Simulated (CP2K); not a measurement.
# C2H4F2 (1,1-difluoroethane): PBE/6-311+G(d,p)

Aim: the energy change on altering one bond length of C2H4F2 (1,1-difluoroethane) at PBE/6-311+G**, from 2 runs. 

The calculation is run with CP2K 2026.2.

**The experiment to reproduce.**

From NIST CCCBDB, for the gas: dipole moment 2.27 D.

How close the calculation comes is told below.

## 1. The molecule

The species is C2H4F2 (8 atoms), meant as a singlet with charge 0. SMILES: `CC(F)F`. The coordinates come from a PBE0-D4/def2-TZVP relaxation.

Bond lengths: C1–C2 1.497 Å, C2–F3 1.361 Å, C2–F4 1.361 Å, C1–H5 1.091 Å, C1–H6 1.091 Å, C1–H7 1.090 Å, C2–H8 1.095 Å. Some angles: C1–C2–F3 110.3°, C1–C2–F4 110.3°, F3–C2–F4 107.0°, C1–C2–H8 114.0°, F3–C2–H8 107.5°, F4–C2–H8 107.5°, C2–C1–H5 109.4°, C2–C1–H6 109.9°, C2–C1–H7 109.9°, H5–C1–H6 109.3°.

## 2. A single-point energy at PBE/6-311+G(d,p)

molecule.inp reads:

```
&GLOBAL
  PROJECT_NAME molecule
  RUN_TYPE ENERGY
  PRINT_LEVEL MEDIUM
&END GLOBAL

&FORCE_EVAL
  METHOD Quickstep
  &DFT
    BASIS_SET_FILE_NAME ./6_311pgss.basis
    POTENTIAL_FILE_NAME POTENTIAL
    CHARGE 0
    MULTIPLICITY 1
    ! Quickstep
    &QS
      METHOD GAPW
      EPS_DEFAULT 1.0E-10
    &END QS
    ! real-space grids
    &MGRID
      CUTOFF 280
      REL_CUTOFF 50
      NGRIDS 4
    &END MGRID
    ! no periodic images
    &POISSON
      PERIODIC NONE
      POISSON_SOLVER MULTIPOLE
    &END POISSON
    ! SCF settings
    &SCF
      SCF_GUESS ATOMIC
      EPS_SCF 1.0E-06
      MAX_SCF 40
      &OT ON
        MINIMIZER DIIS
        PRECONDITIONER FULL_ALL
      &END OT
      &OUTER_SCF
        EPS_SCF 1.0E-06
        MAX_SCF 8
      &END OUTER_SCF
    &END SCF
    ! functional
    &XC
      &XC_FUNCTIONAL
        &GGA_X_PBE
        &END GGA_X_PBE
        &GGA_C_PBE
        &END GGA_C_PBE
      &END XC_FUNCTIONAL
    &END XC
    ! extra output
    &PRINT
      &MOMENTS
        PERIODIC F
        REFERENCE COM
        MAX_MOMENT 1
      &END MOMENTS
      &MO_CUBES
        NLUMO 1
        NHOMO -1
        WRITE_CUBE F
      &END MO_CUBES
      &LOWDIN ON
      &END LOWDIN
      &HIRSHFELD OFF
      &END HIRSHFELD
    &END PRINT
  &END DFT
  ! structure
  &SUBSYS
    &CELL
      ABC [angstrom] 10.6 11 10.9
      PERIODIC NONE
    &END CELL
    &COORD
      C      5.315650     6.304000     5.588350
      C      5.260350     4.808200     5.556850
      F      6.237850     4.283000     6.344150
      F      5.480550     4.354300     4.293150
      H      6.293750     6.638300     5.239650
      H      5.155150     6.659200     6.606850
      H      4.541350     6.717000     4.941050
      H      4.306250     4.390000     5.894550
    &END COORD
    &KIND C
      BASIS_SET 6-311pGss
      POTENTIAL ALL
      LEBEDEV_GRID 194
      RADIAL_GRID 100
    &END KIND
    &KIND F
      BASIS_SET 6-311pGss
      POTENTIAL ALL
      LEBEDEV_GRID 194
      RADIAL_GRID 100
    &END KIND
    &KIND H
      BASIS_SET 6-311pGss
      POTENTIAL ALL
      LEBEDEV_GRID 194
      RADIAL_GRID 100
    &END KIND
  &END SUBSYS
&END FORCE_EVAL
```

Command:

```sh
$ OMP_NUM_THREADS=1 cp2k.psmp molecule.inp > molecule.out
```

Output (excerpt; [...] marks lines left out):

```text
CP2K| version string:                                       CP2K version 2026.2
[...]
 GLOBAL| Method name                                                        CP2K
[...]
 GLOBAL| Run type                                                         ENERGY
[...]
 DFT| Spin restricted Kohn-Sham (RKS) calculation                            RKS
 DFT| Multiplicity                                                             1
[...]
 DFT| Charge                                                                   0
[...]
 FUNCTIONAL| GGA_X_PBE:
[...]
 FUNCTIONAL| GGA_C_PBE:
[...]
 QS| Method:                                                                GAPW
[...]
 QS| Density cutoff [a.u.]:                                                140.0
[...]
 QS| Relative density cutoff [a.u.]:                                        25.0
[...]
                             - Atoms:                                          8
[...]
                             - Spherical basis functions:                    112
[...]
 Number of electrons:                                                         34
[...]
     1 OT DIIS     0.15E+00    2.4     0.29159057      -262.0636841184 -2.62E+02
[...]
     3 OT DIIS     0.15E+00    2.4     0.00000057      -278.1006237607 -6.09E-09
  *** SCF run converged in     3 steps ***
[...]
  Overlap energy of the core charge distribution:               0.00000350131780
  Self energy of the core charge distribution:               -272.99416844317636
  Core Hamiltonian energy:                                    -21.76552221058249
  Hartree energy:                                              73.25955111177024
  Exchange-correlation energy:                                -14.03118176959241
[...]
                     Mulliken Population Analysis
 #  Atom  Element  Kind  Atomic population                           Net charge
       1     C        1          6.449443                             -0.449443
       2     C        1          6.033079                             -0.033079
       3     F        2          9.115616                             -0.115616
       4     F        2          9.115627                             -0.115627
       5     H        3          0.813764                              0.186236
       6     H        3          0.821254                              0.178746
       7     H        3          0.821277                              0.178723
       8     H        3          0.829940                              0.170060
 # Total charge                             34.000000                 -0.000000
[...]
  Dipole moment [Debye]
    X= -0.1451177E+01 Y=  0.1660431E+01 Z=  0.5937000E+00  Total=      2.2837301
[...]
 WARNING : did not converge in ot_eigensolver
 number of iterations          299  exceeded maximum
 current gradient / target gradient   2.0143430539312120E-004  /    1.0000000000000001E-005
[...]
 HOMO - LUMO gap [eV] :    7.822052
 ENERGY| Total FORCE_EVAL ( QS ) energy [hartree]           -278.100623760689189
[...]
```

Wall time 1.8 min (1 thread of Arm Neoverse N1, shared host); peak memory 0.71 GiB.

## 3. The distorted shape at the same level

gas.inp reads:

```
&GLOBAL
  PROJECT_NAME gas
  RUN_TYPE ENERGY
  PRINT_LEVEL MEDIUM
&END GLOBAL

&FORCE_EVAL
  METHOD QS
  &DFT
    BASIS_SET_FILE_NAME ./6_311pgss.basis
    POTENTIAL_FILE_NAME POTENTIAL
    &QS
      METHOD GAPW
      EPS_DEFAULT 1.0E-10
    &END QS
    ! real-space grids
    &MGRID
      CUTOFF 280
      REL_CUTOFF 50
      NGRIDS 4
    &END MGRID
    ! no periodic images
    &POISSON
      PERIODIC NONE
      POISSON_SOLVER MULTIPOLE
    &END POISSON
    &SCF
      SCF_GUESS ATOMIC
      EPS_SCF 1.0E-07
      MAX_SCF 80
      ADDED_MOS 10
      &DIAGONALIZATION
        ALGORITHM STANDARD
      &END DIAGONALIZATION
      &MIXING
        METHOD BROYDEN_MIXING
        ALPHA 0.2
        NBUFFER 4
      &END MIXING
    &END SCF
    &XC
      &XC_FUNCTIONAL
        &GGA_X_PBE
        &END GGA_X_PBE
        &GGA_C_PBE
        &END GGA_C_PBE
      &END XC_FUNCTIONAL
    &END XC
    ! extra output
    &PRINT
      &MOMENTS
        PERIODIC F
        REFERENCE COM
        MAX_MOMENT 1
      &END MOMENTS
      &MO ON
        ENERGIES T
        OCCUPATION_NUMBERS T
        NDIGITS 6
        &EACH
          QS_SCF 0
        &END EACH
        ADD_LAST NUMERIC
      &END MO
      &LOWDIN ON
      &END LOWDIN
      &HIRSHFELD OFF
      &END HIRSHFELD
    &END PRINT
  &END DFT
  ! structure
  &SUBSYS
    ! vacuum box
    &CELL
      ABC 11.1 11.1 10.9
      PERIODIC NONE
    &END CELL
    &COORD
      UNIT bohr
      C      0.9076525     1.8645588    -0.2750232
      C      0.8031506    -0.9620936    -0.3345496
      F      2.6503579    -1.9545777     1.1532318
      F      1.2192683    -1.8198403    -2.7225965
      H      2.7559936     2.4962942    -0.9339707
      H      0.6043514     2.5357895     1.6496629
      H     -0.5555625     2.6450156    -1.4982429
      H     -1.9012535    -2.1474848     0.6226648
    &END COORD
    &TOPOLOGY
      &CENTER_COORDINATES
      &END CENTER_COORDINATES
    &END TOPOLOGY
    &KIND C
      BASIS_SET 6-311pGss
      POTENTIAL ALL
      LEBEDEV_GRID 194
      RADIAL_GRID 100
    &END KIND
    &KIND F
      BASIS_SET 6-311pGss
      POTENTIAL ALL
      LEBEDEV_GRID 194
      RADIAL_GRID 100
    &END KIND
    &KIND H
      BASIS_SET 6-311pGss
      POTENTIAL ALL
      LEBEDEV_GRID 194
      RADIAL_GRID 100
    &END KIND
  &END SUBSYS
&END FORCE_EVAL
```

Command:

```sh
$ OMP_NUM_THREADS=1 cp2k.psmp -i gas.inp -o gas.out
```

Output (excerpt; [...] marks lines left out):

```text
CP2K| version string:                                       CP2K version 2026.2
[...]
 GLOBAL| Method name                                                        CP2K
[...]
 GLOBAL| Run type                                                         ENERGY
[...]
 DFT| Spin restricted Kohn-Sham (RKS) calculation                            RKS
 DFT| Multiplicity                                                             1
[...]
 DFT| Charge                                                                   0
[...]
 FUNCTIONAL| GGA_X_PBE:
[...]
 FUNCTIONAL| GGA_C_PBE:
[...]
 QS| Method:                                                                GAPW
[...]
 QS| Density cutoff [a.u.]:                                                140.0
[...]
 QS| Relative density cutoff [a.u.]:                                        25.0
[...]
                             - Atoms:                                          8
[...]
                             - Spherical basis functions:                    112
[...]
 Number of electrons:                                                         34
[...]
     1 NoMix/Diag. 0.20E+00    2.6     0.36970459      -278.4575052002 -2.78E+02
[...]
    41 Broy./Diag. 0.20E+00    2.9     0.00000006      -278.0356690009 -4.78E-07
  *** SCF run converged in    41 steps ***
[...]
  Overlap energy of the core charge distribution:               0.00000273224944
  Self energy of the core charge distribution:               -272.99416844317636
  Core Hamiltonian energy:                                    -22.13034117297886
  Hartree energy:                                              73.60421671628646
  Exchange-correlation energy:                                -13.89892707870166
[...]
  Dipole moment [Debye]
    X= -0.7278800E+00 Y=  0.1937992E+01 Z=  0.3367889E+00  Total=      2.0973910
 ENERGY| Total FORCE_EVAL ( QS ) energy [hartree]           -278.035669000896860
[...]
```

Wall time 2 min (1 thread of Arm Neoverse N1, shared host); peak memory 1.1 GiB.

## 4. What came out

At PBE/6-311+G**:

| quantity | value |
| --- | --- |
| first shape: total energy | -278.10062 Eh |
| first shape: dipole moment | 2.28 D |
| first shape: HOMO energy | -8.00 eV |
| first shape: LUMO energy | -0.17 eV |
| first shape: HOMO–LUMO gap | 7.82 eV |
| distorted shape: total energy | -278.03567 Eh |
| distorted shape: dipole moment | 2.10 D |
| distorted shape: HOMO energy | -7.36 eV |
| distorted shape: LUMO energy | -1.73 eV |
| distorted shape: HOMO–LUMO gap | 5.64 eV |
| energy change with the C2–H8 bond stretched from 1.095 to 1.643 Å | 1.768 eV |

With the C2–H8 bond stretched from 1.095 to 1.643 Å the energy rises by 1.77 eV (41 kcal/mol). The first shape isn't relaxed at this level, so the change isn't measured from a minimum. The measured dipole moment is 2.27 D (NIST CCCBDB); the computed value is 0.01 D (0.6 %) too high.
